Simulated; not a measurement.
Task: Te (trigonal Se type, space group No. 152) is relaxed with the unnamed program at the r²SCAN+D4 level (PAW). What lattice parameters of the conventional cell result?

Result: a = 4.516 Å, c = 5.925 Å.

Task: Give the free coordinates with the occupied sites.

Result: In one choice of origin and axes:

```
atom  site  symmetry       x       y       z
----  ----  --------  ------  ------  ------
Te      3a       .2.  0.7392  0.7392  0.0000
```

Task: Is it a metal or does it have a gap at this level?

Result: A gap of 0.40 eV, indirect.

Measured, for comparison: gap (eV) 0.33 [compiled measured gap; temperature not stated; as given in Manish Kothakonda, Aaron D. Kaplan, Eric B. Isaacs et al., ACS Materials Au (2022), arXiv:2208.02841] against 0.40 (no spin–orbit coupling). The calculation is for a static lattice.

Space group P3_121 (trigonal Se type). Symmetry was held in the r²SCAN+D4 relaxation. Scalar-relativistic: spin–orbit coupling is off unless named, which matters more the heavier the elements.

Potentials: the earlier of the program's two PAW sets. The files were generated under PBE; for other functionals the program regenerates the frozen cores, and for LDA and PBEsol the local potential too.
